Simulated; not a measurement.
**AlSiH (singlet): one geometry, many settings at distance Si1–Al2 = 4.863 Å**

What do other methods and options give for AlSiH (singlet) at this geometry, and how long do they take?

The runs use an electronic-structure code, Gaussian basis; the settings change from run to run.

22 further runs of the same task are left out: 4 for a known fault of the program, 1 for a mislabelled method, 12 that didn't finish, 5 set aside as unsound or not needed.

**1. The system**

The geometry derives from a PBE0/def2-TZVP stationary point (not a proven minimum). One bond is set to the value named and the two fragments are kept rigid.

3 atoms, charge 0, spin multiplicity 1.

Atoms are counted from 1 here; the program's logs count them from 0.

Bond lengths: Si1–H3 1.545 Å.

**2. CASSCF(4,7)/STO-3G**

Contents of in.yaml:

```yaml
crystal:
  periodic: [false, false, false]
  atoms:
    - {symbol: Si, position_ang: [0.000000, -0.556232, 1.710623]}
    - {symbol: Al, position_ang: [0.000000, -0.408559, -3.150135]}
    - {symbol: H, position_ang: [0.000000, 0.964791, 1.439512]}
basis:
  gaussian: {orbitals: STO-3G}
correlation: {active_space: {window: {electrons: 4, orbitals: 7}, states: [{multiplicity: 1, weights: [0.5, 1, 1]}]}}
accuracy: high
output: {forces: true}
```

The run is started by

```bash
$ dft run in.yaml --threads 1 --pin off --events-out ev --progress --plain --max-ram 2393MiB
```

Standard output:

```text
Functional definition: HF
  name "HF"
  cite "Fock, Z. Phys. 61, 126 (1930) doi:10.1007/BF01340294"
  parent pbe
  exchange = exact_x
  correlation = 0
285 factors; integrals over basis functions are off by at most 7.7e-9 eV
mean field evaluation 1: about -14278.4791 eV, gradient 8.2e0 eV
mean field evaluation 2: about -14278.4879 eV, gradient 8.2e0 eV
mean field evaluation 4: about -14278.5732 eV, gradient 5.7e0 eV
mean field evaluation 8: about -14268.4434 eV, gradient 1.9e1 eV
mean field evaluation 16: about -14279.8493 eV, gradient 1.5e-2 eV
mean field evaluation 32: about -14280.1632 eV, gradient 2.9e-8 eV
mean field evaluation 64: about -14280.1112 eV, gradient 6.1e-1 eV
mean field -14280.16319427 eV, -524.7863179471 hartree, gradient 2.9e-8 eV, S^2 0.000000; 8 other end points of the search recorded, 0 dependent functions left out
reference -14280.16319427 eV, -524.7863179471 hartree; 14, 14 occupied and 5, 5 virtual orbitals, 285 factors
state -14284.34556476 eV, -524.9400172279 hartree
state -14284.33613578 eV, -524.9396707193 hartree
state -14284.32977347 eV, -524.9394369085 hartree
1 active orbitals were swapped for others, from the solution at -14284.18861876 eV, -524.9342495687 hartree to that at -14284.33547665 eV, -524.9396464967 hartree; typed "places" are swapped only where nearly empty or full, and so, without "given_window_search", are "orbital_numbers", "shells" and a window whose orbitals a file names under [Active]
the calculation of the forces begins
Total energy: -14284.33547665 eV, -524.9396464967 hartree
Atom 0 at     0.000000    -0.556232     1.710623 Å, force     0.000000     1.634138    -0.309875 eV/Å
Atom 1 at     0.000000    -0.408559    -3.150135 Å, force    -0.000000    -0.000607     0.018575 eV/Å
Atom 2 at     0.000000     0.964791     1.439512 Å, force    -0.000000    -1.633531     0.291300 eV/Å
Dipole moment:    -0.000000    -0.044160     0.002296 e Å
```

Run time: 1.1 s. Hardware: 1 thread of AMD EPYC 9R45, shared host.

From the report: 441 determinants; active occupations (of the averaged states) 1.93, 0.75, 0.58, 0.45, 0.26, 0.03, 0.00.

**3. HF/def2-TZVP**

Contents of in.yaml:

```yaml
crystal:
  periodic: [false, false, false]
  atoms:
    - {symbol: Si, position_ang: [0.000000, -0.556232, 1.710623]}
    - {symbol: Al, position_ang: [0.000000, -0.408559, -3.150135]}
    - {symbol: H, position_ang: [0.000000, 0.964791, 1.439512]}
basis:
  gaussian: {orbitals: def2-TZVP}
magnetization: {spin_polarized: false}
hamiltonian: {xc: hf}
output: {orbitals: {seedname: orbitals}}
```

Same command.

Standard output:

```text
Functional definition: HF
  name "HF"
  cite "Fock, Z. Phys. 61, 126 (1930) doi:10.1007/BF01340294"
  parent pbe
  exchange = exact_x
  correlation = 0
669 factors; their error is unknown
mean field evaluation 1: about -14454.0514 eV, gradient 1.1e1 eV
mean field evaluation 2: about -14455.0062 eV, gradient 1.1e1 eV
mean field evaluation 4: about -14455.7351 eV, gradient 8.9e-1 eV
mean field evaluation 8: about -14455.9552 eV, gradient 3.0e-1 eV
mean field evaluation 16: about -14455.9553 eV, gradient 4.0e-5 eV
mean field evaluation 32: about -14453.7832 eV, gradient 1.3e1 eV
mean field evaluation 64: about -14455.9391 eV, gradient 9.5e-1 eV
mean field evaluation 96: about -14455.6773 eV, gradient 2.3e0 eV
mean field -14455.95527660 eV, -531.2465578165 hartree, gradient 4.0e-5 eV, S^2 0.000000; 1 other end points of the search recorded, 0 dependent functions left out
reference -14455.95527660 eV, -531.2465578165 hartree; 14, 14 occupied and 66, 66 virtual orbitals, 669 factors
Total energy: -14455.95527660 eV, -531.2465578165 hartree
```

Wall time 0.57 s (1 thread of AMD EPYC 9R45, shared host).

**4. CCSDT on RHF/6-31++G****

Changes to in.yaml since step 3:

```diff
@@ -7,5 +7,5 @@
 basis:
-  gaussian: {orbitals: def2-TZVP}
+  gaussian: {orbitals: "6-31++G**"}
 magnetization: {spin_polarized: false}
-hamiltonian: {xc: hf}
-output: {orbitals: {seedname: orbitals}}
+correlation: {method: ccsdt, electrons: outside_noble_gas}
+scf: {lower_state_search: full}
```

The command is unchanged.

Standard output (excerpt; [...] marks lines left out):

```text
Functional definition: HF
  name "HF"
  cite "Fock, Z. Phys. 61, 126 (1930) doi:10.1007/BF01340294"
  parent pbe
[...]
777 factors; integrals over basis functions are off by at most 1.7e-7 eV
[...]
mean field -14455.01432782 eV, -531.2119785869 hartree, gradient 1.5e-6 eV, S^2 0.000000; 8 other end points of the search recorded, 0 dependent functions left out; unrestricted orbitals would lower it
[...]
determinant -14455.01432782 eV, -531.2119785869 hartree, with singles and doubles -14459.79983609 eV, -531.3878427718 hartree
determinant -14454.16829300 eV, -531.1808873806 hartree, with singles and doubles -14459.15537717 eV, -531.3641593435 hartree
determinant -14453.60532615 eV, -531.1601987304 hartree, with singles and doubles -14458.83561852 eV, -531.3524084297 hartree
unrestricted determinant -14456.65201712 eV, -531.2721625585 hartree, S^2 1.0258
10 core orbitals not correlated: weight in the atoms' cores, before any rotation towards them, 1.000 or more for the frozen orbitals, at most 0.000 for the correlated occupied ones
reference -14455.01432782 eV, -531.2119785869 hartree; 4, 4 occupied and 38, 38 virtual orbitals, 777 factors
second order -3.36765604 eV of doubles, -0.00000000 eV of singles
cycle   1  -3.93001698 eV  change   -8.4e-1 eV  update   1.5e-1
[...]
cycle  41  -5.16161629 eV  change    5.0e-7 eV  update   7.1e-7
WARN: these amplitudes may be one of several solutions (largest doubles amplitude 0.61, level shift 1.23 eV)
Total energy: -14460.17594411 eV, -531.4016644868 hartree
```

Wall time 10 s (1 thread of AMD EPYC 9R45, shared host).

From the report: correlation -5.1616 eV; T1 0.076; largest double amplitude 0.61. The report flags that the cluster equations may have other roots.

**5. NEVPT2(2,9)/6-31G***

Contents of in.yaml:

```yaml
crystal:
  periodic: [false, false, false]
  atoms:
    - {symbol: Si, position_ang: [0.000000, -0.556232, 1.710623]}
    - {symbol: Al, position_ang: [0.000000, -0.408559, -3.150135]}
    - {symbol: H, position_ang: [0.000000, 0.964791, 1.439512]}
basis:
  gaussian: {orbitals: "6-31G*"}
correlation: {method: sc_nevpt2, electrons: outside_noble_gas, active_space: {window: {electrons: 2, orbitals: 9}}}
output: {forces: true}
```

The command is unchanged.

Standard output (excerpt; [...] marks lines left out):

```text
Functional definition: HF
  name "HF"
  cite "Fock, Z. Phys. 61, 126 (1930) doi:10.1007/BF01340294"
  parent pbe
[...]
362 factors; integrals over basis functions are off by at most 1.0e-3 eV
[...]
mean field -14454.86120453 eV, -531.2063514097 hartree, gradient 1.3e-6 eV, S^2 0.000000; 5 other end points of the search recorded, 0 dependent functions left out; unrestricted orbitals would lower it
reference -14454.86120453 eV, -531.2063514097 hartree; 14, 14 occupied and 26, 26 virtual orbitals, 362 factors
state -14456.45341212 eV, -531.2648639593 hartree
state -14456.45341212 eV, -531.2648639593 hartree; corrected -14458.79939315 eV, -531.3510771720 hartree
state -14456.45305461 eV, -531.2648508210 hartree
state -14456.45305461 eV, -531.2648508210 hartree; corrected -14458.78263325 eV, -531.3504612572 hartree
state -14456.45341212 eV, -531.2648639593 hartree; corrected -14458.79939315 eV, -531.3510771720 hartree
WARN: 4 active orbitals are nearly empty or full. The corrections depend on them more than the energy does, and are more stable in an active space without them
[...]
Total energy: -14458.79939315 eV, -531.3510771720 hartree
Atom 0 at     0.000000    -0.556232     1.710623 Å, force     0.000000     0.368223    -0.279700 eV/Å
Atom 1 at     0.000000    -0.408559    -3.150135 Å, force     0.000000    -0.014940     0.187157 eV/Å
Atom 2 at     0.000000     0.964791     1.439512 Å, force    -0.000000    -0.353283     0.092544 eV/Å
Dipole moment:    -0.000000     0.067823    -0.089181 e Å
```

Run time: 8.5 s. Hardware: 1 thread of AMD EPYC 9R45, shared host.

From the report: 45 determinants; active occupations 1.34, 0.58, 0.05, 0.03, 0.00, 0.00, 0.00, 0.00, 0.00. The report marks this result as in doubt.

**6. BCCD on UHF/cc-pVDZ**

Contents of in.yaml:

```yaml
crystal:
  periodic: [false, false, false]
  atoms:
    - {symbol: Si, position_ang: [0.000000, -0.556232, 1.710623]}
    - {symbol: Al, position_ang: [0.000000, -0.408559, -3.150135]}
    - {symbol: H, position_ang: [0.000000, 0.964791, 1.439512]}
basis:
  gaussian: {orbitals: cc-pVDZ}
magnetization: {spin_polarized: true, initial_magnetization: 0}
correlation: {method: bccd, electrons: valence}
output: {forces: true}
```

Launched as before.

Standard output (excerpt; [...] marks lines left out):

```text
Functional definition: HF
  name "HF"
  cite "Fock, Z. Phys. 61, 126 (1930) doi:10.1007/BF01340294"
  parent pbe
[...]
411 factors; integrals over basis functions are off by at most 1.3e-3 eV
[...]
mean field -14457.55515832 eV, -531.3053523856 hartree, gradient 2.6e-6 eV, S^2 1.043202; 34 other end points of the search recorded, 0 dependent functions left out
determinant -14457.55515832 eV, -531.3053523856 hartree, with singles and doubles -14461.27622714 eV, -531.4420991424 hartree
determinant -14457.50316655 eV, -531.3034417230 hartree, with singles and doubles -14461.22725795 eV, -531.4402995577 hartree
determinant -14457.48857731 eV, -531.3029055784 hartree, with singles and doubles -14461.21949784 eV, -531.4400143791 hartree
determinant -14457.46344589 eV, -531.3019820156 hartree, with singles and doubles -14461.18944278 eV, -531.4389098759 hartree
[...]
determinant -14457.45834925 eV, -531.3017947175 hartree, with singles and doubles -14461.18513440 eV, -531.4387515460 hartree
10 core orbitals not correlated: weight in the atoms' cores, before any rotation towards them, 1.000 or more for the frozen orbitals, at most 0.000 for the correlated occupied ones
reference -14457.55515832 eV, -531.3053523856 hartree; 4, 4 occupied and 27, 27 virtual orbitals, 411 factors
second order -2.60937833 eV of doubles, -0.00000000 eV of singles
cycle   1  -3.72095665 eV  change    4.9e-4 eV  update   4.5e-3
[...]
cycle  14  -3.71639010 eV  change   -2.0e-9 eV  update   1.5e-8
[...]
Total energy: -14461.27154842 eV, -531.4419272026 hartree
Atom 0 at     0.000000    -0.556232     1.710623 Å, force    -0.000000     0.088530    -0.126789 eV/Å
Atom 1 at     0.000000    -0.408559    -3.150135 Å, force    -0.000000    -0.005266     0.105346 eV/Å
Atom 2 at     0.000000     0.964791     1.439512 Å, force     0.000000    -0.083264     0.021443 eV/Å
Dipole moment:     0.000000     0.023939    -0.159467 e Å
```

It took 12 s on 1 thread of AMD EPYC 9R45, shared host.

From the report: ⟨S²⟩ of the determinant 1.043 (pure singlet: 0.00); correlation -3.7164 eV; largest double amplitude 0.11. The determinant is far from a pure spin state, so its energy mixes those of several spin states (harmless only where they are near-degenerate, as at dissociation).

**7. MP2 on UHF/def2-SVPD**

Changes to in.yaml since step 6:

```diff
@@ -7,5 +7,6 @@
 basis:
-  gaussian: {orbitals: cc-pVDZ}
+  gaussian: {orbitals: def2-SVPD}
 magnetization: {spin_polarized: true, initial_magnetization: 0}
-correlation: {method: bccd, electrons: valence}
+correlation: {method: mp2, electrons: valence}
+scf: {lower_state_search: off}
 output: {forces: true}
```

Same command.

Standard output (excerpt; [...] marks lines left out):

```text
Functional definition: HF
  name "HF"
  cite "Fock, Z. Phys. 61, 126 (1930) doi:10.1007/BF01340294"
  parent pbe
[...]
523 factors; integrals over basis functions are off by at most 9.5e-4 eV
[...]
mean field -14452.76623318 eV, -531.1293626324 hartree, gradient 2.0e-6 eV, S^2 1.056837; 3 other end points of the search recorded, 0 dependent functions left out
10 core orbitals not correlated: weight in the atoms' cores, before any rotation towards them, 1.000 or more for the frozen orbitals, at most 0.000 for the correlated occupied ones
reference -14452.76623318 eV, -531.1293626324 hartree; 4, 4 occupied and 42, 42 virtual orbitals, 523 factors
second order -2.70276143 eV of doubles, -0.00000000 eV of singles
[...]
Total energy: -14455.46899460 eV, -531.2286872828 hartree
Atom 0 at     0.000000    -0.556232     1.710623 Å, force     0.000000     0.218415    -0.152522 eV/Å
Atom 1 at     0.000000    -0.408559    -3.150135 Å, force     0.000000     0.000573     0.127721 eV/Å
Atom 2 at     0.000000     0.964791     1.439512 Å, force    -0.000000    -0.218988     0.024801 eV/Å
Dipole moment:    -0.000000     0.033351    -0.205574 e Å
Checks for a lower state left out: starts, cluster_reference, orbital_swaps, neighbouring_geometries, increment
```

It took 1.4 s on 1 thread of AMD EPYC 9R45, shared host.

From the report: ⟨S²⟩ of the determinant 1.057 (pure singlet: 0.00). The determinant is far from a pure spin state, so its energy mixes those of several spin states (harmless only where they are near-degenerate, as at dissociation).

**8. BCCD on UHF/6-31G***

Changes to in.yaml since step 7:

```diff
@@ -7,6 +7,6 @@
 basis:
-  gaussian: {orbitals: def2-SVPD}
+  gaussian: {orbitals: "6-31G*"}
 magnetization: {spin_polarized: true, initial_magnetization: 0}
-correlation: {method: mp2, electrons: valence}
-scf: {lower_state_search: off}
+correlation: {method: bccd, electrons: valence}
+scf: {lower_state_search: light}
 output: {forces: true}
```

The command is unchanged.

Standard output (excerpt; [...] marks lines left out):

```text
Functional definition: HF
  name "HF"
  cite "Fock, Z. Phys. 61, 126 (1930) doi:10.1007/BF01340294"
  parent pbe
[...]
362 factors; integrals over basis functions are off by at most 1.0e-3 eV
[...]
mean field -14456.57185077 eV, -531.2692164993 hartree, gradient 8.9e-7 eV, S^2 1.024349; 34 other end points of the search recorded, 0 dependent functions left out
determinant -14456.57185077 eV, -531.2692164993 hartree, with singles and doubles -14459.79893893 eV, -531.3878098019 hartree
determinant -14456.51866119 eV, -531.2672618184 hartree, with singles and doubles -14459.74713458 eV, -531.3859060273 hartree
determinant -14456.50693601 eV, -531.2668309261 hartree, with singles and doubles -14459.74580059 eV, -531.3858570039 hartree
determinant -14456.50693580 eV, -531.2668309184 hartree, with singles and doubles -14459.74575875 eV, -531.3858554663 hartree
[...]
determinant -14456.47760296 eV, -531.2657529562 hartree, with singles and doubles -14459.70817443 eV, -531.3844742680 hartree
10 core orbitals not correlated: weight in the atoms' cores, before any rotation towards them, 1.000 or more for the frozen orbitals, at most 0.000 for the correlated occupied ones
reference -14456.57185077 eV, -531.2692164993 hartree; 4, 4 occupied and 26, 26 virtual orbitals, 362 factors
second order -2.25339995 eV of doubles, -0.00000000 eV of singles
cycle   1  -3.22653402 eV  change    6.4e-4 eV  update   3.9e-3
[...]
cycle   3  -3.22326034 eV  change   -1.4e-8 eV  update   1.2e-8
[...]
Total energy: -14459.79511110 eV, -531.3876691319 hartree
Atom 0 at     0.000000    -0.556232     1.710623 Å, force     0.000000     0.095579    -0.125398 eV/Å
Atom 1 at     0.000000    -0.408559    -3.150135 Å, force     0.000000    -0.004709     0.104275 eV/Å
Atom 2 at     0.000000     0.964791     1.439512 Å, force    -0.000000    -0.090870     0.021122 eV/Å
Dipole moment:    -0.000000     0.065770    -0.166848 e Å
```

Wall time 9.5 s (1 thread of AMD EPYC 9R45, shared host).

From the report: ⟨S²⟩ of the determinant 1.024 (pure singlet: 0.00); correlation -3.2233 eV; largest double amplitude 0.10. The determinant is far from a pure spin state, so its energy mixes those of several spin states (harmless only where they are near-degenerate, as at dissociation).

**9. CCSD on UHF/6-31G***

Changes to in.yaml since step 8:

```diff
@@ -9,4 +9,3 @@
 magnetization: {spin_polarized: true, initial_magnetization: 0}
-correlation: {method: bccd, electrons: valence}
-scf: {lower_state_search: light}
+correlation: {method: ccsd, electrons: all}
 output: {forces: true}
```

Launched as before.

Standard output (excerpt; [...] marks lines left out):

```text
Functional definition: HF
  name "HF"
  cite "Fock, Z. Phys. 61, 126 (1930) doi:10.1007/BF01340294"
  parent pbe
[...]
362 factors; integrals over basis functions are off by at most 1.0e-3 eV
[...]
mean field -14456.57185077 eV, -531.2692164993 hartree, gradient 8.9e-7 eV, S^2 1.024349; 34 other end points of the search recorded, 0 dependent functions left out
determinant -14456.57185077 eV, -531.2692164993 hartree, with singles and doubles -14460.29666155 eV, -531.4061007709 hartree
determinant -14456.51866119 eV, -531.2672618184 hartree, with singles and doubles -14460.24485633 eV, -531.4041969641 hartree
determinant -14456.50693601 eV, -531.2668309261 hartree, with singles and doubles -14460.24330095 eV, -531.4041398048 hartree
determinant -14456.50693580 eV, -531.2668309184 hartree, with singles and doubles -14460.24325838 eV, -531.4041382407 hartree
[...]
determinant -14454.86120453 eV, -531.2063514097 hartree, with singles and doubles -14460.02885432 eV, -531.3962590367 hartree
determinant -14453.93714216 eV, -531.1723927437 hartree, with singles and doubles -14459.33030389 eV, -531.3705877818 hartree
reference -14456.57185077 eV, -531.2692164993 hartree; 14, 14 occupied and 26, 26 virtual orbitals, 362 factors
second order -2.76997793 eV of doubles, -0.00000000 eV of singles
cycle   1  -3.72487171 eV  change    1.3e-6 eV  update   6.0e-6
[...]
cycle  11  -3.72486998 eV  change    2.0e-9 eV  update   1.8e-8
[...]
Total energy: -14460.29672074 eV, -531.4061029461 hartree
Atom 0 at     0.000000    -0.556232     1.710623 Å, force     0.000000     0.092722    -0.129548 eV/Å
Atom 1 at     0.000000    -0.408559    -3.150135 Å, force    -0.000000    -0.004861     0.108930 eV/Å
Atom 2 at     0.000000     0.964791     1.439512 Å, force     0.000000    -0.087861     0.020618 eV/Å
Dipole moment:     0.000000     0.064535    -0.167605 e Å
```

Run time: 37 s. Hardware: 1 thread of AMD EPYC 9R45, shared host.

From the report: ⟨S²⟩ of the determinant 1.024 (pure singlet: 0.00); correlation -3.7249 eV; T1 0.010; largest double amplitude 0.10. The determinant is far from a pure spin state, so its energy mixes those of several spin states (harmless only where they are near-degenerate, as at dissociation).

**10. CCSDT(Q) on RHF/6-31G***

Contents of in.yaml:

```yaml
crystal:
  periodic: [false, false, false]
  atoms:
    - {symbol: Si, position_ang: [0.000000, -0.556232, 1.710623]}
    - {symbol: Al, position_ang: [0.000000, -0.408559, -3.150135]}
    - {symbol: H, position_ang: [0.000000, 0.964791, 1.439512]}
basis:
  gaussian: {orbitals: "6-31G*", point_charges: [{charge: -0.50, position_ang: [3.324, -0.626, 0.218]}]}
magnetization: {spin_polarized: false}
correlation: {method: ccsdt_q, electrons: outside_noble_gas}
accuracy: high
```

Launched as before.

Standard output (excerpt; [...] marks lines left out):

```text
Functional definition: HF
  name "HF"
  cite "Fock, Z. Phys. 61, 126 (1930) doi:10.1007/BF01340294"
  parent pbe
[...]
653 factors; integrals over basis functions are off by at most 5.0e-9 eV
[...]
mean field -14454.91724413 eV, -531.2084108268 hartree, gradient 2.7e-8 eV, S^2 0.000000; 9 other end points of the search recorded, 0 dependent functions left out; unrestricted orbitals would lower it
[...]
determinant -14454.91724413 eV, -531.2084108268 hartree, with singles and doubles -14459.69429582 eV, -531.3839642385 hartree
determinant -14452.85216205 eV, -531.1325204602 hartree, with singles and doubles -14458.31243037 eV, -531.3331816198 hartree
unrestricted determinant -14456.75516883 eV, -531.2759533140 hartree, S^2 1.0200
10 core orbitals not correlated: weight in the atoms' cores, before any rotation towards them, 1.000 or more for the frozen orbitals, at most 0.000 for the correlated occupied ones
reference -14454.91724413 eV, -531.2084108268 hartree; 4, 4 occupied and 26, 26 virtual orbitals, 653 factors
second order -3.26050707 eV of doubles, -0.00000000 eV of singles
cycle   1  -3.71935178 eV  change   -9.2e-1 eV  update   1.5e-1
[...]
cycle 150  -5.14119114 eV  change  -1.2e-10 eV  update  6.1e-10
perturbative correction -0.02428341 eV, -0.0008923989 hartree
WARN: these amplitudes may be one of several solutions (largest doubles amplitude 0.76, level shift 2.05 eV)
Total energy: -14460.08271868 eV, -531.3982385154 hartree
```

Run time: 12 s. Hardware: 1 thread of AMD EPYC 9R45, shared host.

From the report: correlation -5.1655 eV; T1 0.110; largest double amplitude 0.76. The report flags that the cluster equations may have other roots.

**11. All runs side by side**

 † marks a result that the program doubts.

| level | correlated | functions | energy (eV) | time |
| --- | --- | --- | --- | --- |
| CASSCF(4,7)/STO-3G (mean of several states) |  | 19 | -14284.3355 | 1.1 s |
| HF/def2-TZVP |  | 80 | -14455.9553 | 0.57 s |
| CCSDT on RHF/6-31++G** † | outside noble gas | 52 | -14460.1759 | 10 s |
| NEVPT2(2,9)/6-31G* † | outside noble gas | 40 | -14458.7994 | 8.5 s |
| BCCD on UHF/cc-pVDZ | valence | 41 | -14461.2715 | 12 s |
| MP2 on UHF/def2-SVPD | valence | 56 | -14455.4690 | 1.4 s |
| BCCD on UHF/6-31G* | valence | 40 | -14459.7951 | 9.5 s |
| CCSD on UHF/6-31G* | all | 40 | -14460.2967 | 37 s |
| CCSDT(Q) on RHF/6-31G* (beside a point charge) † | outside noble gas | 40 | -14460.0827 | 12 s |

**12. Summary of results**

| quantity | value |
| --- | --- |
| runs | 9 |
| quickest | HF/def2-TZVP, 0.57 s |
| slowest | CCSD on UHF/6-31G*, 37 s |

In words: Total energies in different bases, with other cores or another treatment of relativity can't be set against each other. CCSD on UHF/6-31G* took 64 times as long as HF/def2-TZVP; the jobs differ in more than the method.
